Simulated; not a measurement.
We consider wurtzite BeO, described by PBE-D3(BJ) (plane waves, PAW).

Settings: plane-wave cutoff 520 eV, 18×18×8 k mesh (along the axes of the cell as run), Fermi–Dirac smearing 0.01 eV, scalar-relativistic PAW data made under PBE.

Shape and atoms are relaxed at each volume.

The direct gap at Γ against volume; x = 100 ln(V/6.848 Å³). One gap is withheld.

```tsv
V (Å³/atom)	x	gap (eV)
6.574	-4.08	?
6.711	-2.02	7.913
6.848	0.00	7.699
6.985	1.98	7.494
7.122	3.92	7.294
```

Q: Fit a straight line to the rows shown, give the volume deformation potential and predict the withheld gap.

A: Means of the 4 rows: x̄ = 0.970, ȳ = 7.6000 eV. Σ(x − x̄)(y − ȳ) = -2.0417 and Σ(x − x̄)² = 19.604, so the slope is -0.1041 eV per unit of x, and dE_g/d ln V = -10.4 eV. At x = -4.08: 7.6000 + (-0.1041) × (-4.08 − (0.970)) = 8.126 eV. The run gives 8.136 eV, 0.010 eV above the line, as the curve bends the same way over all rows.

Measured, for comparison: band gap 11.29 eV (zero-point renormalisation of 699 meV (computed, non-adiabatic AHC, without the lattice-expansion part) added back here; inputs from Miglio et al. (2020), arXiv:2011.12765). Computed (rounded) less measured: band gap -3.59 eV.

Note: the bulk modulus comes from volumes at which shape and atoms were relaxed.

The program is a first-principles code.
